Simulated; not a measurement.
**AlBSi+ (doublet): correlated methods under varied settings**

Aim: run AlBSi+ (doublet) at one geometry under a spread of methods and options, and see what each costs and gives.

Computed with an electronic-structure code, Gaussian basis. Level: the settings change from run to run.

21 further runs of the same task are left out: 10 that didn't finish, 11 set aside as unsound or not needed.

**1. What is computed**

The geometry is a PBE0/def2-TZVP stationary point (not a proven minimum) of the parent state, kept for this charge and spin.

3 atoms, charge 1, spin multiplicity 2.

Atoms are counted from 1 here; the program's logs count them from 0.

Bond lengths: B1–Al2 2.038 Å, Al2–Si3 2.367 Å. Angles: B1–Al2–Si3 180.0°.

**2. CCSD on UHF/6-31G***

Input file in.yaml:

```yaml
crystal:
  periodic: [false, false, false]
  atoms:
    - {symbol: B, position_ang: [0.000000, 0.000000, -2.147800]}
    - {symbol: Al, position_ang: [0.000000, 0.000000, -0.109600]}
    - {symbol: Si, position_ang: [0.000000, 0.000000, 2.257400]}
basis:
  gaussian: {orbitals: "6-31G*"}
total_charge: 1
magnetization: {spin_polarized: true, initial_magnetization: 1}
correlation: {method: ccsd, electrons: outside_noble_gas, diis_vectors: 1}
scf: {lower_state_search: off}
```

Started as:

```
$ dft run in.yaml --threads 1 --pin off --events-out ev --progress --plain --max-ram 2393MiB
```

The program printed:

```text
Functional definition: HF
  name "HF"
  cite "Fock, Z. Phys. 61, 126 (1930) doi:10.1007/BF01340294"
  parent pbe
  exchange = exact_x
  correlation = 0
these checks for a lower state are left out or cut short: stability, starts, cluster_reference, orbital_swaps, neighbouring_geometries, increment
469 factors; integrals over basis functions are off by at most 1.2e-3 eV
mean field evaluation 1: about -15097.0432 eV, gradient 1.3e1 eV
mean field evaluation 2: about -15097.0635 eV, gradient 1.3e1 eV
mean field evaluation 4: about -15099.2266 eV, gradient 4.0e0 eV
mean field evaluation 8: about -15099.4166 eV, gradient 8.0e-1 eV
mean field evaluation 16: about -15103.6998 eV, gradient 1.9e-4 eV
mean field -15103.69977383 eV, -555.0507290329 hartree, gradient 3.9e-6 eV, S^2 2.682418; 0 other end points of the search recorded, 0 dependent functions left out
11 core orbitals not correlated: weight in the atoms' cores, before any rotation towards them, 1.000 or more for the frozen orbitals, at most 0.000 for the correlated occupied ones
reference -15103.69977383 eV, -555.0507290329 hartree; 5, 4 occupied and 37, 38 virtual orbitals, 469 factors
second order -2.89839658 eV of doubles, -0.00000000 eV of singles
cycle   1  -3.48141457 eV  change   -5.8e-1 eV  update   9.1e-2
cycle   2  -3.80701031 eV  change   -3.3e-1 eV  update   5.2e-2
cycle   3  -3.89550225 eV  change   -8.8e-2 eV  update   3.2e-2
cycle   4  -3.94024635 eV  change   -4.5e-2 eV  update   1.9e-2
cycle   5  -3.95183795 eV  change   -1.2e-2 eV  update   1.2e-2
cycle   6  -3.95783819 eV  change   -6.0e-3 eV  update   7.5e-3
cycle   7  -3.95986843 eV  change   -2.0e-3 eV  update   5.9e-3
cycle   8  -3.96320713 eV  change   -3.3e-3 eV  update   4.2e-3
cycle   9  -3.96455407 eV  change   -1.3e-3 eV  update   3.1e-3
cycle  10  -3.96612355 eV  change   -1.6e-3 eV  update   2.2e-3
cycle  11  -3.96653422 eV  change   -4.1e-4 eV  update   1.7e-3
cycle  12  -3.96731081 eV  change   -7.8e-4 eV  update   1.4e-3
cycle  13  -3.96763881 eV  change   -3.3e-4 eV  update   1.1e-3
cycle  14  -3.96824571 eV  change   -6.1e-4 eV  update   8.5e-4
cycle  15  -3.96848256 eV  change   -2.4e-4 eV  update   6.5e-4
cycle  16  -3.96883057 eV  change   -3.5e-4 eV  update   4.9e-4
cycle  17  -3.96896028 eV  change   -1.3e-4 eV  update   3.9e-4
cycle  18  -3.96916252 eV  change   -2.0e-4 eV  update   3.0e-4
cycle  19  -3.96925704 eV  change   -9.5e-5 eV  update   2.5e-4
cycle  20  -3.96939104 eV  change   -1.3e-4 eV  update   1.9e-4
cycle  21  -3.96944522 eV  change   -5.4e-5 eV  update   1.5e-4
cycle  22  -3.96951497 eV  change   -7.0e-5 eV  update   1.2e-4
cycle  23  -3.96954061 eV  change   -2.6e-5 eV  update   9.3e-5
cycle  24  -3.96958012 eV  change   -4.0e-5 eV  update   7.5e-5
cycle  25  -3.96960025 eV  change   -2.0e-5 eV  update   6.2e-5
cycle  26  -3.96962954 eV  change   -2.9e-5 eV  update   5.0e-5
cycle  27  -3.96964449 eV  change   -1.5e-5 eV  update   4.0e-5
cycle  28  -3.96966232 eV  change   -1.8e-5 eV  update   3.2e-5
cycle  29  -3.96967097 eV  change   -8.6e-6 eV  update   2.6e-5
cycle  30  -3.96968172 eV  change   -1.1e-5 eV  update   2.1e-5
cycle  31  -3.96968854 eV  change   -6.8e-6 eV  update   1.8e-5
cycle  32  -3.96969684 eV  change   -8.3e-6 eV  update   1.5e-5
cycle  33  -3.96970191 eV  change   -5.1e-6 eV  update   1.2e-5
cycle  34  -3.96970706 eV  change   -5.2e-6 eV  update   9.7e-6
cycle  35  -3.96971008 eV  change   -3.0e-6 eV  update   8.0e-6
cycle  36  -3.96971315 eV  change   -3.1e-6 eV  update   6.7e-6
cycle  37  -3.96971550 eV  change   -2.3e-6 eV  update   5.6e-6
cycle  38  -3.96971796 eV  change   -2.5e-6 eV  update   4.7e-6
cycle  39  -3.96971967 eV  change   -1.7e-6 eV  update   3.8e-6
Total energy: -15107.66949350 eV, -555.1966135401 hartree
Checks for a lower state left out: stability, starts, cluster_reference, orbital_swaps, neighbouring_geometries, increment
```

Wall time 1.2 s (1 thread of AMD EPYC 9R45, shared host).

From the report: ⟨S²⟩ of the determinant 2.682 (pure doublet: 0.75); correlation -3.9697 eV; T1 0.066; largest double amplitude 0.09. The determinant is far from a pure spin state, so its energy mixes those of several spin states (harmless only where they are near-degenerate, as at dissociation).

**3. HF/cc-pVDZ**

Input file in.yaml:

```yaml
crystal:
  periodic: [false, false, false]
  atoms:
    - {symbol: B, position_ang: [0.000000, 0.000000, -2.147800]}
    - {symbol: Al, position_ang: [0.000000, 0.000000, -0.109600]}
    - {symbol: Si, position_ang: [0.000000, 0.000000, 2.257400]}
basis:
  gaussian: {orbitals: cc-pVDZ}
total_charge: 1
magnetization: {spin_polarized: false, initial_magnetization: 1}
hamiltonian: {xc: hf}
output: {forces: true, orbitals: {seedname: orbitals}}
```

Same command.

The program printed:

```text
Functional definition: HF
  name "HF"
  cite "Fock, Z. Phys. 61, 126 (1930) doi:10.1007/BF01340294"
  parent pbe
  exchange = exact_x
  correlation = 0
500 factors; integrals over basis functions are off by at most 8.6e-4 eV
mean field evaluation 1: about -15099.1553 eV, gradient 1.3e1 eV
mean field evaluation 2: about -15099.2750 eV, gradient 1.2e1 eV
mean field evaluation 4: about -15100.3014 eV, gradient 1.9e0 eV
mean field evaluation 8: about -15100.4126 eV, gradient 1.4e0 eV
mean field evaluation 16: about -15101.7213 eV, gradient 6.6e-3 eV
mean field evaluation 32: about -15103.0130 eV, gradient 5.2e-1 eV
mean field evaluation 64: about -15096.8714 eV, gradient 1.5e1 eV
mean field evaluation 96: about -15102.7761 eV, gradient 1.5e0 eV
mean field evaluation 128: about -15101.4396 eV, gradient 1.9e0 eV
mean field evaluation 160: about -15103.4222 eV, gradient 6.9e-6 eV
mean field evaluation 192: about -15098.7721 eV, gradient 1.9e1 eV
mean field evaluation 224: about -15100.8862 eV, gradient 3.8e0 eV
mean field evaluation 256: about -15099.8778 eV, gradient 4.1e0 eV
mean field evaluation 288: about -15100.6624 eV, gradient 1.4e0 eV
mean field evaluation 320: about -15096.8023 eV, gradient 2.2e1 eV
mean field evaluation 352: about -15102.9459 eV, gradient 1.7e0 eV
mean field evaluation 384: about -15096.3565 eV, gradient 2.7e1 eV
mean field evaluation 416: about -15100.6193 eV, gradient 2.4e0 eV
mean field evaluation 448: about -15100.2747 eV, gradient 6.7e-3 eV
mean field evaluation 480: about -15087.9237 eV, gradient 1.9e1 eV
mean field -15103.42217653 eV, -555.0405275201 hartree, gradient 1.2e-5 eV, S^2 0.750000; 7 other end points of the search recorded, 0 dependent functions left out
the calculation of the forces begins
reference -15103.42217653 eV, -555.0405275201 hartree; 16, 15 occupied and 34, 35 virtual orbitals, 500 factors
Total energy: -15103.42217653 eV, -555.0405275201 hartree
Atom 0 at     0.000000     0.000000    -2.147800 Å, force     0.000000     0.000000    -4.147237 eV/Å
Atom 1 at     0.000000     0.000000    -0.109600 Å, force    -0.000000    -0.000000     2.485518 eV/Å
Atom 2 at     0.000000     0.000000     2.257400 Å, force     0.000000    -0.000000     1.661719 eV/Å
Dipole moment:    -0.000000     0.000000     0.020966 e Å
```

Wall time 2.1 s (1 thread of AMD EPYC 9R45, shared host).

**4. CISD/pcseg-2**

Edit in.yaml of step 3 so:

```diff
@@ -7,6 +7,5 @@
 basis:
-  gaussian: {orbitals: cc-pVDZ}
+  gaussian: {orbitals: pcseg-2}
 total_charge: 1
 magnetization: {spin_polarized: false, initial_magnetization: 1}
-hamiltonian: {xc: hf}
-output: {forces: true, orbitals: {seedname: orbitals}}
+correlation: {active_space: {ras: {orbitals: [4, 1, 82], electrons: 9, max_holes: 2, max_particles: 2}, fixed_orbitals: true}}
```

The command is unchanged.

The program printed:

```text
Functional definition: HF
  name "HF"
  cite "Fock, Z. Phys. 61, 126 (1930) doi:10.1007/BF01340294"
  parent pbe
  exchange = exact_x
  correlation = 0
630 factors; integrals over basis functions are off by at most 9.6e-4 eV
mean field evaluation 1: about -15099.5006 eV, gradient 1.1e1 eV
mean field evaluation 2: about -15099.5720 eV, gradient 1.1e1 eV
mean field evaluation 4: about -15100.2512 eV, gradient 2.3e0 eV
mean field evaluation 8: about -15100.3575 eV, gradient 1.5e0 eV
mean field evaluation 16: about -15101.6638 eV, gradient 1.5e-1 eV
mean field evaluation 32: about -15099.5006 eV, gradient 1.1e1 eV
mean field evaluation 64: about -15101.6584 eV, gradient 4.1e-1 eV
mean field evaluation 96: about -15096.9342 eV, gradient 2.5e1 eV
mean field evaluation 128: about -15097.4695 eV, gradient 1.9e1 eV
mean field evaluation 160: about -15101.8066 eV, gradient 2.3e0 eV
mean field evaluation 192: about -15101.8011 eV, gradient 3.9e-6 eV
mean field evaluation 224: about -15102.9727 eV, gradient 4.7e-1 eV
mean field evaluation 256: about -15103.3083 eV, gradient 6.5e-1 eV
mean field evaluation 288: about -15101.8066 eV, gradient 2.3e0 eV
mean field evaluation 320: about -15100.9360 eV, gradient 4.9e0 eV
mean field evaluation 352: about -15100.2240 eV, gradient 1.9e0 eV
mean field evaluation 384: about -15100.2133 eV, gradient 3.7e-5 eV
mean field -15103.31876821 eV, -555.0367273345 hartree, gradient 1.3e-6 eV, S^2 0.750000; 18 other end points of the search recorded, 0 dependent functions left out
reference -15103.31876821 eV, -555.0367273345 hartree; 16, 15 occupied and 82, 83 virtual orbitals, 630 factors
state -15108.56075191 eV, -555.2293666824 hartree
Total energy: -15108.56075191 eV, -555.2293666824 hartree
```

It took 19 s on 1 thread of AMD EPYC 9R45, shared host; peak memory 0.34 GiB.

From the report: 79,701 determinants.

**5. BCCD/cc-pVDZ**

Input file in.yaml:

```yaml
crystal:
  periodic: [false, false, false]
  atoms:
    - {symbol: B, position_ang: [0.000000, 0.000000, -2.147800]}
    - {symbol: Al, position_ang: [0.000000, 0.000000, -0.109600]}
    - {symbol: Si, position_ang: [0.000000, 0.000000, 2.257400]}
basis:
  gaussian: {orbitals: cc-pVDZ}
total_charge: 1
magnetization: {spin_polarized: true, initial_magnetization: 1}
hamiltonian: {xc: {name: r2SCAN}}
correlation: {method: bccd, electrons: valence}
output: {forces: true}
```

The command is unchanged.

The program printed:

```text
Functional definition: r2SCAN
  name "r2SCAN"
  cite "Furness, Kaplan, Ning, Perdew & Sun, J. Phys. Chem. Lett. 11, 8208 (2020) doi:10.1021/acs.jpclett.0c02405"
  cite "Furness, Kaplan, Ning, Perdew & Sun, J. Phys. Chem. Lett. 11, 9248 (2020) doi:10.1021/acs.jpclett.0c03077"
  parent r2scan
  parameter k0 = 0.174
  parameter k1 = 0.065
  parameter a1 = 4.9479
  exchange = r2scan_x(k0 = k0, k1 = k1, a1 = a1)
  correlation = r2scan_c
500 factors; integrals over basis functions are off by at most 8.6e-4 eV
mean field evaluation 1: about -15129.3855 eV, gradient 1.7e1 eV
mean field evaluation 2: about -15129.3809 eV, gradient 1.7e1 eV
mean field evaluation 4: about -15115.6637 eV, gradient 3.0e1 eV
mean field evaluation 8: about -15131.4436 eV, gradient 1.1e1 eV
mean field evaluation 16: about -15134.2969 eV, gradient 1.7e-1 eV
mean field evaluation 32: about -15134.3018 eV, gradient 7.1e-5 eV
mean field evaluation 64: about -15134.0568 eV, gradient 2.3e-1 eV
mean field evaluation 96: about -15134.4025 eV, gradient 1.1e-1 eV
mean field evaluation 128: about -15134.0264 eV, gradient 8.7e-1 eV
mean field evaluation 160: about -15134.3032 eV, gradient 7.9e-4 eV
mean field evaluation 192: about -15134.3522 eV, gradient 5.9e-1 eV
mean field evaluation 224: about -15131.2086 eV, gradient 9.2e0 eV
mean field evaluation 256: about -15131.5180 eV, gradient 3.2e0 eV
mean field evaluation 288: about -15133.8990 eV, gradient 1.2e-2 eV
mean field evaluation 320: about -15130.2268 eV, gradient 9.0e0 eV
mean field evaluation 352: about -15133.4627 eV, gradient 1.3e0 eV
mean field -15134.40048364 eV, -556.1789593087 hartree, gradient 1.9e-6 eV, S^2 1.766775; 22 other end points of the search recorded, 0 dependent functions left out
11 core orbitals not correlated: weight in the atoms' cores, before any rotation towards them, 1.000 or more for the frozen orbitals, at most 0.000 for the correlated occupied ones
reference -15103.72047934 eV, -555.0514899465 hartree; 5, 4 occupied and 34, 35 virtual orbitals, 500 factors
second order -4.27665702 eV of doubles, -0.38118173 eV of singles
cycle   1  -5.04030241 eV  change   -6.6e-1 eV  update   9.9e-2
cycle   2  -5.34005031 eV  change   -3.0e-1 eV  update   4.8e-2
cycle   3  -5.47951651 eV  change   -1.4e-1 eV  update   2.7e-2
cycle   4  -5.50258598 eV  change   -2.3e-2 eV  update   1.8e-2
cycle   5  -5.51579273 eV  change   -1.3e-2 eV  update   1.4e-2
cycle   6  -5.52072864 eV  change   -4.9e-3 eV  update   9.9e-3
cycle   7  -5.52321575 eV  change   -2.5e-3 eV  update   6.4e-3
cycle   8  -5.52135778 eV  change    1.9e-3 eV  update   3.2e-3
cycle   9  -5.52293009 eV  change   -1.6e-3 eV  update   1.7e-3
cycle  10  -5.52244630 eV  change    4.8e-4 eV  update   8.6e-4
cycle  11  -5.52220191 eV  change    2.4e-4 eV  update   5.4e-4
cycle  12  -5.52248718 eV  change   -2.9e-4 eV  update   3.2e-4
cycle  13  -5.52233387 eV  change    1.5e-4 eV  update   1.9e-4
cycle  14  -5.52219645 eV  change    1.4e-4 eV  update   1.0e-4
cycle  15  -5.52211484 eV  change    8.2e-5 eV  update   5.7e-5
cycle  16  -5.52206849 eV  change    4.6e-5 eV  update   3.5e-5
cycle  17  -5.52208037 eV  change   -1.2e-5 eV  update   2.4e-5
cycle  18  -5.52208601 eV  change   -5.6e-6 eV  update   1.7e-5
cycle  19  -5.52209238 eV  change   -6.4e-6 eV  update   1.2e-5
cycle  20  -5.52209111 eV  change    1.3e-6 eV  update   8.0e-6
cycle  21  -5.52208750 eV  change    3.6e-6 eV  update   4.8e-6
cycle  22  -5.52208684 eV  change    6.6e-7 eV  update   2.7e-6
cycle  23  -5.52208782 eV  change   -9.7e-7 eV  update   1.6e-6
cycle  24  -5.52208751 eV  change    3.1e-7 eV  update   7.9e-7
cycle  25  -5.52208738 eV  change    1.3e-7 eV  update   4.7e-7
cycle  26  -5.52208751 eV  change   -1.4e-7 eV  update   3.2e-7
cycle  27  -5.52208753 eV  change   -2.1e-8 eV  update   2.1e-7
cycle  28  -5.52208754 eV  change   -5.4e-9 eV  update   1.2e-7
cycle  29  -5.52208755 eV  change   -1.0e-8 eV  update   7.8e-8
WARN: the results are in doubt because among natural orbitals full CI differs from the method by +0.085 eV
the calculation of the forces begins
Total energy: -15109.24256689 eV, -555.2544229209 hartree
Atom 0 at     0.000000     0.000000    -2.147800 Å, force    -0.000000     0.000000    -1.029743 eV/Å
Atom 1 at     0.000000     0.000000    -0.109600 Å, force     0.000000     0.000000    -0.512741 eV/Å
Atom 2 at     0.000000     0.000000     2.257400 Å, force     0.000000     0.000000     1.542484 eV/Å
Dipole moment:    -0.000000    -0.000000    -0.246203 e Å
In doubt: among natural orbitals full CI differs from the method by +0.085 eV
```

It took 35 s on 1 thread of AMD EPYC 9R45, shared host.

From the report: ⟨S²⟩ of the determinant 1.767 (pure doublet: 0.75); correlation -5.5221 eV; largest double amplitude 0.07. The determinant is far from a pure spin state, so its energy mixes those of several spin states (harmless only where they are near-degenerate, as at dissociation). Mind the lines of doubt at the end of the log.

(Continued in part 2 of 2.)
